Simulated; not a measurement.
# AlNH+ (triplet): one geometry, many settings

What do other methods and options give for AlNH+ (triplet) at this geometry, and how long do they take?

Program: an electronic-structure code, Gaussian basis. Level of theory: the settings change from run to run. These are calculated values, not measurements.

15 further runs of the same task are left out: 5 that didn't finish, 10 set aside as unsound or not needed.

## Step 1: What is computed

The geometry is a PBE0/def2-TZVP stationary point (not a proven minimum) of the parent state, kept for this charge and spin.

3 atoms, charge 1, spin multiplicity 3.

Atoms are counted from 1 here; the program's logs count them from 0.

Bond lengths: Al1–N2 1.733 Å, Al1–H3 1.580 Å. Angles: N2–Al1–H3 180.0°.

## Step 2: MRCISD+Q(4,4)/6-31G

in.yaml reads:

```yaml
crystal:
  periodic: [false, false, false]
  atoms:
    - {symbol: Al, position_ang: [0.000000, 0.000000, 0.050833]}
    - {symbol: N, position_ang: [0.000000, 0.000000, -1.681761]}
    - {symbol: H, position_ang: [0.000000, 0.000000, 1.630928]}
basis:
  gaussian: {orbitals: 6-31G}
total_charge: 1
magnetization: {spin_polarized: false, initial_magnetization: 2}
correlation: {method: fic_mrcisd_q, electrons: all, active_space: {window: {electrons: 4, orbitals: 4}}}
```

Run with:

```console
$ dft run in.yaml --threads 1 --pin off --events-out ev --progress --plain --max-ram 2393MiB
```

What it wrote (excerpt; [...] marks lines left out):

```text
Functional definition: HF
  name "HF"
  cite "Fock, Z. Phys. 61, 126 (1930) doi:10.1007/BF01340294"
  parent pbe
[...]
302 factors; integrals over basis functions are off by at most 1.2e-4 eV
[...]
mean field -8068.64447292 eV, -296.5172152563 hartree, gradient 2.7e-6 eV, S^2 2.000000; 8 other end points of the search recorded, 0 dependent functions left out
reference -8068.64447292 eV, -296.5172152563 hartree; 11, 9 occupied and 13, 15 virtual orbitals, 302 factors
state -8069.16836211 eV, -296.5364678289 hartree
contracted CI cycle   1: correlation 0.00000000 eV, 0.0000000000 hartree, residual 1.26e1 eV
contracted CI cycle   2: correlation -2.11931281 eV, -0.0778833094 hartree, residual 2.84e0 eV
contracted CI cycle   3: correlation -2.27563056 eV, -0.0836278807 hartree, residual 9.92e-1 eV
contracted CI cycle   4: correlation -2.29808083 eV, -0.0844529127 hartree, residual 4.16e-1 eV
contracted CI cycle   5: correlation -2.30134124 eV, -0.0845727308 hartree, residual 1.63e-1 eV
contracted CI cycle   6: correlation -2.30191331 eV, -0.0845937540 hartree, residual 6.95e-2 eV
contracted CI cycle   7: correlation -2.30201055 eV, -0.0845973272 hartree, residual 3.13e-2 eV
contracted CI cycle   8: correlation -2.30202897 eV, -0.0845980042 hartree, residual 1.27e-2 eV
contracted CI cycle   9: correlation -2.30203203 eV, -0.0845981167 hartree, residual 4.69e-3 eV
contracted CI cycle  10: correlation -2.30203247 eV, -0.0845981329 hartree, residual 1.73e-3 eV
state -8069.16836211 eV, -296.5364678289 hartree; corrected -8071.60099096 eV, -296.6258652900 hartree
state -8069.12747873 eV, -296.5349653921 hartree
contracted CI cycle   1: correlation 0.00000000 eV, 0.0000000000 hartree, residual 1.31e1 eV
contracted CI cycle   2: correlation -2.20248522 eV, -0.0809398391 hartree, residual 2.36e0 eV
contracted CI cycle   3: correlation -2.31666635 eV, -0.0851359179 hartree, residual 9.94e-1 eV
contracted CI cycle   4: correlation -2.33744924 eV, -0.0858996750 hartree, residual 4.36e-1 eV
contracted CI cycle   5: correlation -2.34186474 eV, -0.0860619416 hartree, residual 2.20e-1 eV
contracted CI cycle   6: correlation -2.34285931 eV, -0.0860984918 hartree, residual 8.96e-2 eV
contracted CI cycle   7: correlation -2.34305524 eV, -0.0861056921 hartree, residual 4.87e-2 eV
contracted CI cycle   8: correlation -2.34309990 eV, -0.0861073329 hartree, residual 1.92e-2 eV
contracted CI cycle   9: correlation -2.34310729 eV, -0.0861076047 hartree, residual 7.70e-3 eV
contracted CI cycle  10: correlation -2.34310826 eV, -0.0861076403 hartree, residual 3.16e-3 eV
contracted CI cycle  11: correlation -2.34310843 eV, -0.0861076466 hartree, residual 1.42e-3 eV
state -8069.12747873 eV, -296.5349653921 hartree; corrected -8071.59664254 eV, -296.6257054888 hartree
state -8069.16836211 eV, -296.5364678289 hartree; corrected -8071.60099096 eV, -296.6258652900 hartree
the orbitals are reached from a further start. From the first start the search ends at -8069.12747411 eV, -296.5349652224 hartree
Total energy: -8071.60099096 eV, -296.6258652900 hartree
```

Wall time 1.7 s (1 thread of Intel Xeon Platinum 8175M at 2.50GHz, shared host).

From the report: 10 determinants; active occupations 1.96, 1.00, 1.00, 0.04.

## Step 3: MRCISD+Q(4,4)/6-31G

in.yaml, as its differences from that of step 2:

```diff
@@ -10,2 +10,3 @@
 magnetization: {spin_polarized: false, initial_magnetization: 2}
-correlation: {method: fic_mrcisd_q, electrons: all, active_space: {window: {electrons: 4, orbitals: 4}}}
+correlation: {method: fic_mrcisd_q, electrons: valence, active_space: {window: {electrons: 4, orbitals: 4}, states: [{multiplicity: 3, weights: [1, 0.5, 1, 1]}, {multiplicity: 5, weights: [1]}]}}
+accuracy: high
```

Launched as before.

What it wrote:

```text
Functional definition: HF
  name "HF"
  cite "Fock, Z. Phys. 61, 126 (1930) doi:10.1007/BF01340294"
  parent pbe
  exchange = exact_x
  correlation = 0
526 factors; integrals over basis functions are off by at most 3.4e-9 eV
mean field evaluation 1: about -8054.7872 eV, gradient 4.7e1 eV
mean field evaluation 2: about -8054.8297 eV, gradient 4.7e1 eV
mean field evaluation 4: about -8065.8263 eV, gradient 6.5e0 eV
mean field evaluation 8: about -8067.7029 eV, gradient 6.6e-1 eV
mean field evaluation 16: about -8067.7255 eV, gradient 1.7e-8 eV
mean field evaluation 32: about -8068.6446 eV, gradient 1.3e-8 eV
mean field evaluation 64: about -8068.6429 eV, gradient 4.9e-1 eV
mean field evaluation 96: about -8056.7885 eV, gradient 2.1e1 eV
mean field evaluation 128: about -8056.3259 eV, gradient 6.4e0 eV
mean field evaluation 160: about -8067.7255 eV, gradient 1.1e-3 eV
mean field -8068.64463613 eV, -296.5172212540 hartree, gradient 1.6e-8 eV, S^2 2.000000; 10 other end points of the search recorded, 0 dependent functions left out
reference -8068.64463613 eV, -296.5172212540 hartree; 11, 9 occupied and 13, 15 virtual orbitals, 526 factors
state -8068.54363603 eV, -296.5135095688 hartree
state -8067.30674008 eV, -296.4680544811 hartree
state -8067.18101975 eV, -296.4634343443 hartree
state -8062.43505380 eV, -296.2890233124 hartree
contracted CI cycle   1: correlation 0.00000000 eV, 0.0000000000 hartree, residual 1.23e1 eV
contracted CI cycle   2: correlation -2.56140899 eV, -0.0941300441 hartree, residual 2.55e0 eV
contracted CI cycle   3: correlation -2.70773763 eV, -0.0995075226 hartree, residual 7.22e-1 eV
contracted CI cycle   4: correlation -2.71899786 eV, -0.0999213285 hartree, residual 2.67e-1 eV
contracted CI cycle   5: correlation -2.72062549 eV, -0.0999811426 hartree, residual 8.33e-2 eV
contracted CI cycle   6: correlation -2.72079532 eV, -0.0999873839 hartree, residual 3.43e-2 eV
contracted CI cycle   7: correlation -2.72082038 eV, -0.0999883046 hartree, residual 1.30e-2 eV
contracted CI cycle   8: correlation -2.72082425 eV, -0.0999884469 hartree, residual 4.71e-3 eV
contracted CI cycle   9: correlation -2.72082476 eV, -0.0999884656 hartree, residual 1.62e-3 eV
contracted CI cycle  10: correlation -2.72082483 eV, -0.0999884683 hartree, residual 6.17e-4 eV
contracted CI cycle  11: correlation -2.72082484 eV, -0.0999884687 hartree, residual 2.33e-4 eV
contracted CI cycle  12: correlation -2.72082484 eV, -0.0999884687 hartree, residual 7.39e-5 eV
contracted CI cycle  13: correlation -2.72082484 eV, -0.0999884687 hartree, residual 2.57e-5 eV
contracted CI cycle  14: correlation -2.72082484 eV, -0.0999884687 hartree, residual 9.41e-6 eV
contracted CI cycle  15: correlation -2.72082484 eV, -0.0999884687 hartree, residual 3.63e-6 eV
contracted CI cycle  16: correlation -2.72082484 eV, -0.0999884687 hartree, residual 1.30e-6 eV
state -8068.54363603 eV, -296.5135095688 hartree; corrected -8071.45683093 eV, -296.6205675068 hartree
contracted CI cycle   1: correlation 0.00000000 eV, 0.0000000000 hartree, residual 1.28e1 eV
contracted CI cycle   2: correlation -2.92157998 eV, -0.1073660840 hartree, residual 2.96e0 eV
contracted CI cycle   3: correlation -3.14251766 eV, -0.1154853940 hartree, residual 1.25e0 eV
contracted CI cycle   4: correlation -3.17544033 eV, -0.1166952797 hartree, residual 5.42e-1 eV
contracted CI cycle   5: correlation -3.18309070 eV, -0.1169764256 hartree, residual 1.81e-1 eV
contracted CI cycle   6: correlation -3.18389713 eV, -0.1170060612 hartree, residual 6.74e-2 eV
contracted CI cycle   7: correlation -3.18401041 eV, -0.1170102244 hartree, residual 2.16e-2 eV
contracted CI cycle   8: correlation -3.18402246 eV, -0.1170106672 hartree, residual 8.13e-3 eV
contracted CI cycle   9: correlation -3.18402413 eV, -0.1170107284 hartree, residual 3.28e-3 eV
contracted CI cycle  10: correlation -3.18402444 eV, -0.1170107398 hartree, residual 1.31e-3 eV
contracted CI cycle  11: correlation -3.18402448 eV, -0.1170107415 hartree, residual 5.09e-4 eV
contracted CI cycle  12: correlation -3.18402449 eV, -0.1170107417 hartree, residual 2.20e-4 eV
contracted CI cycle  13: correlation -3.18402449 eV, -0.1170107417 hartree, residual 8.24e-5 eV
contracted CI cycle  14: correlation -3.18402449 eV, -0.1170107417 hartree, residual 2.66e-5 eV
contracted CI cycle  15: correlation -3.18402449 eV, -0.1170107417 hartree, residual 8.70e-6 eV
contracted CI cycle  16: correlation -3.18402449 eV, -0.1170107417 hartree, residual 2.69e-6 eV
contracted CI cycle  17: correlation -3.18402449 eV, -0.1170107417 hartree, residual 8.35e-7 eV
contracted CI cycle  18: correlation -3.18402449 eV, -0.1170107417 hartree, residual 2.71e-7 eV
state -8067.30674008 eV, -296.4680544811 hartree; corrected -8070.89192154 eV, -296.5998074695 hartree
contracted CI cycle   1: correlation 0.00000000 eV, 0.0000000000 hartree, residual 1.28e1 eV
contracted CI cycle   2: correlation -2.98648128 eV, -0.1097511629 hartree, residual 2.97e0 eV
contracted CI cycle   3: correlation -3.20670941 eV, -0.1178443974 hartree, residual 1.27e0 eV
contracted CI cycle   4: correlation -3.23990821 eV, -0.1190644305 hartree, residual 5.35e-1 eV
contracted CI cycle   5: correlation -3.24720685 eV, -0.1193326508 hartree, residual 1.67e-1 eV
contracted CI cycle   6: correlation -3.24790063 eV, -0.1193581465 hartree, residual 5.94e-2 eV
contracted CI cycle   7: correlation -3.24799052 eV, -0.1193614500 hartree, residual 1.94e-2 eV
contracted CI cycle   8: correlation -3.24800088 eV, -0.1193618309 hartree, residual 8.31e-3 eV
contracted CI cycle   9: correlation -3.24800245 eV, -0.1193618886 hartree, residual 3.80e-3 eV
contracted CI cycle  10: correlation -3.24800286 eV, -0.1193619034 hartree, residual 1.55e-3 eV
contracted CI cycle  11: correlation -3.24800292 eV, -0.1193619056 hartree, residual 5.80e-4 eV
contracted CI cycle  12: correlation -3.24800292 eV, -0.1193619059 hartree, residual 2.11e-4 eV
contracted CI cycle  13: correlation -3.24800292 eV, -0.1193619059 hartree, residual 6.51e-5 eV
contracted CI cycle  14: correlation -3.24800292 eV, -0.1193619059 hartree, residual 1.98e-5 eV
contracted CI cycle  15: correlation -3.24800292 eV, -0.1193619059 hartree, residual 7.58e-6 eV
contracted CI cycle  16: correlation -3.24800292 eV, -0.1193619059 hartree, residual 2.66e-6 eV
contracted CI cycle  17: correlation -3.24800292 eV, -0.1193619059 hartree, residual 8.25e-7 eV
state -8067.18101975 eV, -296.4634343443 hartree; corrected -8070.86378804 eV, -296.5987735824 hartree
contracted CI cycle   1: correlation 0.00000000 eV, 0.0000000000 hartree, residual 1.18e1 eV
contracted CI cycle   2: correlation -2.65281143 eV, -0.0974890219 hartree, residual 2.90e0 eV
contracted CI cycle   3: correlation -2.91675216 eV, -0.1071886649 hartree, residual 1.25e0 eV
contracted CI cycle   4: correlation -2.97254697 eV, -0.1092390862 hartree, residual 7.13e-1 eV
contracted CI cycle   5: correlation -2.98842515 eV, -0.1098225988 hartree, residual 4.16e-1 eV
contracted CI cycle   6: correlation -2.99481768 eV, -0.1100575197 hartree, residual 2.61e-1 eV
contracted CI cycle   7: correlation -2.99804738 eV, -0.1101762089 hartree, residual 1.77e-1 eV
contracted CI cycle   8: correlation -2.99967034 eV, -0.1102358518 hartree, residual 1.28e-1 eV
contracted CI cycle   9: correlation -3.00050002 eV, -0.1102663419 hartree, residual 8.77e-2 eV
contracted CI cycle  10: correlation -3.00081380 eV, -0.1102778730 hartree, residual 5.20e-2 eV
contracted CI cycle  11: correlation -3.00092007 eV, -0.1102817784 hartree, residual 2.86e-2 eV
contracted CI cycle  12: correlation -3.00094968 eV, -0.1102828665 hartree, residual 1.41e-2 eV
contracted CI cycle  13: correlation -3.00095599 eV, -0.1102830984 hartree, residual 6.15e-3 eV
contracted CI cycle  14: correlation -3.00095718 eV, -0.1102831424 hartree, residual 2.92e-3 eV
contracted CI cycle  15: correlation -3.00095749 eV, -0.1102831535 hartree, residual 1.59e-3 eV
contracted CI cycle  16: correlation -3.00095757 eV, -0.1102831565 hartree, residual 9.05e-4 eV
contracted CI cycle  17: correlation -3.00095759 eV, -0.1102831574 hartree, residual 4.60e-4 eV
contracted CI cycle  18: correlation -3.00095760 eV, -0.1102831576 hartree, residual 1.81e-4 eV
contracted CI cycle  19: correlation -3.00095760 eV, -0.1102831576 hartree, residual 6.66e-5 eV
contracted CI cycle  20: correlation -3.00095760 eV, -0.1102831576 hartree, residual 2.66e-5 eV
contracted CI cycle  21: correlation -3.00095760 eV, -0.1102831576 hartree, residual 1.19e-5 eV
contracted CI cycle  22: correlation -3.00095760 eV, -0.1102831576 hartree, residual 8.55e-6 eV
contracted CI cycle  23: correlation -3.00095760 eV, -0.1102831576 hartree, residual 6.74e-6 eV
contracted CI cycle  24: correlation -3.00095760 eV, -0.1102831576 hartree, residual 4.52e-6 eV
contracted CI cycle  25: correlation -3.00095760 eV, -0.1102831576 hartree, residual 2.56e-6 eV
contracted CI cycle  26: correlation -3.00095760 eV, -0.1102831576 hartree, residual 1.27e-6 eV
contracted CI cycle  27: correlation -3.00095760 eV, -0.1102831576 hartree, residual 6.05e-7 eV
contracted CI cycle  28: correlation -3.00095760 eV, -0.1102831576 hartree, residual 2.38e-7 eV
contracted CI cycle  29: correlation -3.00095760 eV, -0.1102831576 hartree, residual 8.96e-8 eV
state -8062.43505380 eV, -296.2890233124 hartree; corrected -8065.95785318 eV, -296.4184838018 hartree
state -8064.29812029 eV, -296.3574897431 hartree
contracted CI cycle   1: correlation 0.00000000 eV, 0.0000000000 hartree, residual 1.14e1 eV
contracted CI cycle   2: correlation -2.38243735 eV, -0.0875529579 hartree, residual 2.59e0 eV
contracted CI cycle   3: correlation -2.61138389 eV, -0.0959665879 hartree, residual 1.18e0 eV
contracted CI cycle   4: correlation -2.66759599 eV, -0.0980323444 hartree, residual 6.09e-1 eV
contracted CI cycle   5: correlation -2.68159779 eV, -0.0985469010 hartree, residual 3.26e-1 eV
contracted CI cycle   6: correlation -2.68553588 eV, -0.0986916233 hartree, residual 1.82e-1 eV
contracted CI cycle   7: correlation -2.68699383 eV, -0.0987452019 hartree, residual 1.11e-1 eV
contracted CI cycle   8: correlation -2.68773112 eV, -0.0987722967 hartree, residual 8.71e-2 eV
contracted CI cycle   9: correlation -2.68801553 eV, -0.0987827488 hartree, residual 4.72e-2 eV
contracted CI cycle  10: correlation -2.68809027 eV, -0.0987854952 hartree, residual 2.06e-2 eV
contracted CI cycle  11: correlation -2.68810249 eV, -0.0987859443 hartree, residual 7.73e-3 eV
contracted CI cycle  12: correlation -2.68810404 eV, -0.0987860014 hartree, residual 2.63e-3 eV
contracted CI cycle  13: correlation -2.68810421 eV, -0.0987860075 hartree, residual 9.12e-4 eV
contracted CI cycle  14: correlation -2.68810423 eV, -0.0987860083 hartree, residual 3.30e-4 eV
contracted CI cycle  15: correlation -2.68810423 eV, -0.0987860084 hartree, residual 1.36e-4 eV
contracted CI cycle  16: correlation -2.68810423 eV, -0.0987860084 hartree, residual 6.58e-5 eV
contracted CI cycle  17: correlation -2.68810423 eV, -0.0987860084 hartree, residual 2.99e-5 eV
contracted CI cycle  18: correlation -2.68810423 eV, -0.0987860084 hartree, residual 1.15e-5 eV
contracted CI cycle  19: correlation -2.68810423 eV, -0.0987860084 hartree, residual 4.21e-6 eV
contracted CI cycle  20: correlation -2.68810423 eV, -0.0987860084 hartree, residual 2.05e-6 eV
contracted CI cycle  21: correlation -2.68810423 eV, -0.0987860084 hartree, residual 1.43e-6 eV
contracted CI cycle  22: correlation -2.68810423 eV, -0.0987860084 hartree, residual 9.93e-7 eV
contracted CI cycle  23: correlation -2.68810423 eV, -0.0987860084 hartree, residual 5.64e-7 eV
contracted CI cycle  24: correlation -2.68810423 eV, -0.0987860084 hartree, residual 2.24e-7 eV
contracted CI cycle  25: correlation -2.68810423 eV, -0.0987860084 hartree, residual 7.26e-8 eV
state -8064.29812029 eV, -296.3574897431 hartree; corrected -8067.39415996 eV, -296.4712671023 hartree
an earlier search ended where averaged states of different weights were degenerate, so these states were given the mean of their weights and the orbitals were optimised with it; in the result, neighbours among these states lie up to 1.3e-1 eV apart
Total energy: -8069.13902806 eV, -296.5353898222 hartree
```

Run time: 2.5 s. Hardware: 1 thread of Intel Xeon Platinum 8175M at 2.50GHz, shared host.

From the report: 36 determinants; active occupations (of the averaged states) 1.24, 1.17, 1.14, 0.45.

## Step 4: BCCD on ROHF/6-31G

in.yaml reads:

```yaml
crystal:
  periodic: [false, false, false]
  atoms:
    - {symbol: Al, position_ang: [0.000000, 0.000000, 0.050833]}
    - {symbol: N, position_ang: [0.000000, 0.000000, -1.681761]}
    - {symbol: H, position_ang: [0.000000, 0.000000, 1.630928]}
basis:
  gaussian: {orbitals: 6-31G}
total_charge: 1
magnetization: {spin_polarized: false, initial_magnetization: 2}
correlation: {method: bccd, electrons: valence}
accuracy: high
scf: {lower_state_search: full}
```

The command is unchanged.

What it wrote (excerpt; [...] marks lines left out):

```text
Functional definition: HF
  name "HF"
  cite "Fock, Z. Phys. 61, 126 (1930) doi:10.1007/BF01340294"
  parent pbe
[...]
526 factors; integrals over basis functions are off by at most 3.4e-9 eV
[...]
mean field -8068.64463613 eV, -296.5172212540 hartree, gradient 1.6e-8 eV, S^2 2.000000; 15 other end points of the search recorded, 0 dependent functions left out
[...]
determinant -8068.64463613 eV, -296.5172212540 hartree, with singles and doubles -8071.40603669 eV, -296.6187008527 hartree
determinant -8067.72545569 eV, -296.4834419960 hartree, with singles and doubles -8070.64793281 eV, -296.5908410490 hartree
6 core orbitals not correlated: weight in the atoms' cores, before any rotation towards them, 1.000 or more for the frozen orbitals, at most 0.000 for the correlated occupied ones
reference -8068.64463613 eV, -296.5172212540 hartree; 5, 3 occupied and 13, 15 virtual orbitals, 526 factors
second order -2.17036525 eV of doubles, -0.03821562 eV of singles
cycle   1  -2.75358326 eV  change    7.8e-3 eV  update   1.0e-2
[...]
cycle  24  -2.75043214 eV  change   5.3e-11 eV  update  7.3e-10
Total energy: -8071.39506827 eV, -296.6182977709 hartree
```

Run time: 1.8 s. Hardware: 1 thread of Intel Xeon Platinum 8175M at 2.50GHz, shared host.

From the report: correlation -2.7504 eV; largest double amplitude 0.06.

## Step 5: CCSDT/6-31G

in.yaml reads:

```yaml
crystal:
  periodic: [false, false, false]
  atoms:
    - {symbol: Al, position_ang: [0.000000, 0.000000, 0.050833]}
    - {symbol: N, position_ang: [0.000000, 0.000000, -1.681761]}
    - {symbol: H, position_ang: [0.000000, 0.000000, 1.630928]}
basis:
  gaussian: {orbitals: 6-31G}
total_charge: 1
magnetization: {spin_polarized: true, initial_magnetization: 2}
hamiltonian: {xc: {name: PBE}}
correlation: {method: ccsdt, electrons: outside_noble_gas, diis_vectors: 2}
output: {forces: true}
```

The command is unchanged.

What it wrote (excerpt; [...] marks lines left out):

```text
Functional definition: PBE
  name "PBE"
  cite "Perdew, Burke & Ernzerhof, Phys. Rev. Lett. 77, 3865 (1996) doi:10.1103/PhysRevLett.77.3865"
  parent pbe
[...]
501 factors; integrals over basis functions are off by at most 2.1e-7 eV
[...]
mean field -8083.67503081 eV, -297.0695780707 hartree, gradient 1.5e-6 eV, S^2 2.004235; 5 other end points of the search recorded, 0 dependent functions left out
6 core orbitals not correlated: weight in the atoms' cores, before any rotation towards them, 1.000 or more for the frozen orbitals, at most 0.000 for the correlated occupied ones
reference -8068.21233251 eV, -296.5013343891 hartree; 5, 3 occupied and 13, 15 virtual orbitals, 501 factors
second order -2.49416336 eV of doubles, -0.32875482 eV of singles
cycle   1  -2.88969264 eV  change   -8.2e-2 eV  update   8.0e-2
[...]
cycle  32  -3.19622501 eV  change    4.4e-7 eV  update   4.7e-7
[...]
Total energy: -8071.40855752 eV, -296.6187934916 hartree
Atom 0 at     0.000000     0.000000     0.050833 Å, force     0.000000    -0.000000     5.876445 eV/Å
Atom 1 at     0.000000     0.000000    -1.681761 Å, force    -0.000000    -0.000000    -6.017246 eV/Å
Atom 2 at     0.000000     0.000000     1.630928 Å, force     0.000000     0.000000     0.140801 eV/Å
Dipole moment:     0.000000     0.000000     0.706497 e Å
```

It took 7 s on 1 thread of Intel Xeon Platinum 8175M at 2.50GHz, shared host.

From the report: ⟨S²⟩ of the determinant 2.004 (pure triplet: 2.00); correlation -3.1962 eV; T1 0.024; largest double amplitude 0.07. The orbitals are Kohn-Sham ones, so correlation energy and T1 don't compare with those on Hartree-Fock orbitals.

(Continued in part 2 of 2.)
